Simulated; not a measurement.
# PH2+ (singlet): inputs that go wrong at distance P1–H3 = 1.429 Å

3 inputs are run for PH2+ (singlet) as typed; the log has to tell whether the result can be used and what must change.

The runs use an electronic-structure code, Gaussian basis; the settings change from run to run.

9 further runs of the same task are left out: 9 that didn't finish. Runs told in other sessions of the task aren't counted.

### Step 1. What is computed

The geometry derives from a PBE0/def2-TZVP stationary point (not a proven minimum). One bond is set to the value named and the two fragments are kept rigid.

3 atoms, charge 1, spin multiplicity 1.

Atoms are counted from 1 here; the program's logs count them from 0.

Bond lengths: P1–H2 1.429 Å, P1–H3 1.429 Å. Angles: H2–P1–H3 91.7°.

### Step 2. Input 1

in.yaml

```yaml
crystal:
  periodic: [false, false, false]
  atoms:
    - {symbol: P, position_ang: [0.000000, -0.060825, 0.000000]}
    - {symbol: H, position_ang: [0.000000, 0.934570, -1.025556]}
    - {symbol: H, position_ang: [0.000000, 0.934568, 1.025558]}
basis:
  gaussian: {orbitals: STO-3G}
total_charge: 1
magnetization: {spin_polarized: true, initial_magnetization: 4}
correlation: {method: mp2, electrons: outside_noble_gas}
output: {forces: true}
```

Run with:

```sh
> dft run in.yaml --threads 1 --pin off --events-out ev --progress --plain --max-ram 2393MiB
```

Log:

```text
Functional definition: HF
  name "HF"
  cite "Fock, Z. Phys. 61, 126 (1930) doi:10.1007/BF01340294"
  parent pbe
  exchange = exact_x
  correlation = 0
116 factors; integrals over basis functions are off by at most 1.3e-5 eV
mean field evaluation 1: about -9180.0210 eV, gradient 5.3e0 eV
mean field evaluation 2: about -9180.0537 eV, gradient 5.3e0 eV
mean field evaluation 4: about -9180.4632 eV, gradient 2.4e-1 eV
mean field evaluation 8: about -9180.4638 eV, gradient 2.5e-4 eV
mean field evaluation 16: about -9179.6737 eV, gradient 4.7e0 eV
mean field -9180.46382332 eV, -337.3758227650 hartree, gradient 8.6e-7 eV, S^2 6.021105; 2 other end points of the search recorded, 0 dependent functions left out
5 core orbitals not correlated: weight in the atoms' cores, before any rotation towards them, 1.000 or more for the frozen orbitals, at most 0.000 for the correlated occupied ones
reference -9180.46382332 eV, -337.3758227650 hartree; 5, 1 occupied and 1, 5 virtual orbitals, 116 factors
second order -0.32687033 eV of doubles, -0.00000000 eV of singles
the calculation of the forces begins
Total energy: -9180.79069365 eV, -337.3878350282 hartree
Atom 0 at     0.000000    -0.060825     0.000000 Å, force    -0.000000   -16.358479    -0.000016 eV/Å
Atom 1 at     0.000000     0.934570    -1.025556 Å, force     0.000000     8.179243    -3.560528 eV/Å
Atom 2 at     0.000000     0.934568     1.025558 Å, force     0.000000     8.179236     3.560544 eV/Å
Dipole moment:     0.000000     0.037035     0.000000 e Å
```

Wall time 0.06 s (1 thread of Arm Neoverse V2, shared host).

Diagnosis: The run converged, which proves nothing about the input. Far too many unpaired electrons are asked for. Its energy belongs to the state of multiplicity 5, not to the singlet that was meant. Fix: set initial_magnetization to that of the wanted state.

### Step 3. Input 2

in.yaml

```yaml
crystal:
  periodic: [false, false, false]
  atoms:
    - {symbol: P, position_ang: [0.000000, -0.060825, 0.000000]}
    - {symbol: H, position_ang: [0.000000, 0.934570, -1.025556]}
    - {symbol: H, position_ang: [0.000000, 0.934568, 1.025558]}
basis:
  gaussian: {orbitals: def2-mTZVP}
total_charge: 1
correlation: {method: sc_nevpt2, electrons: outside_noble_gas, active_space: {window: {electrons: 2, orbitals: 2}, places: [1, 2]}}
scf: {lower_state_search: full}
```

Same command.

Log:

```text
Error: invalid value for `correlation.active_space`: name one of window, places and ras
```

Run time: 0.03 s. Hardware: 1 thread of Arm Neoverse V2, shared host.

**Diagnosis.** The run was refused. The active space is defined twice. Fix: keep one definition.

### Step 4. Input 3

in.yaml

```yaml
crystal:
  periodic: [false, false, false]
  atoms:
    - {symbol: P, position_ang: [0.000000, -0.060825, 0.000000]}
    - {symbol: H, position_ang: [0.000000, 0.934570, -1.025556]}
    - {symbol: H, position_ang: [0.000000, 0.934568, 1.025558]}
basis:
  gaussian: {orbitals: cc-pVDZ}
total_charge: 1
correlation: {method: sc_nevpt2, electrons: all, active_space: {window: {electrons: 2, orbitals: 2}, places: [1, 2]}}
```

Launched as before.

Log:

```text
Error: invalid value for `correlation.active_space`: name one of window, places and ras
```

Wall time 0.03 s (1 thread of Arm Neoverse V2, shared host).

**Diagnosis.** The run was refused. The active space is defined twice. Fix: keep one definition.

### Step 5. How the runs ended

| input | level | ended | cause | time |
| --- | --- | --- | --- | --- |
| 1 | MP2 on UHF/STO-3G | converged | far too many unpaired electrons are asked for | 0.06 s |
| 2 | NEVPT2(2,2)/def2-mTZVP | refused | the active space is defined twice | 0.03 s |
| 3 | NEVPT2(2,2)/cc-pVDZ | refused | the active space is defined twice | 0.03 s |

1 converged, 2 refused. The input that converges on a wrong geometry or spin is the dangerous one: no error points at it, so geometry and ⟨S²⟩ have to be checked.
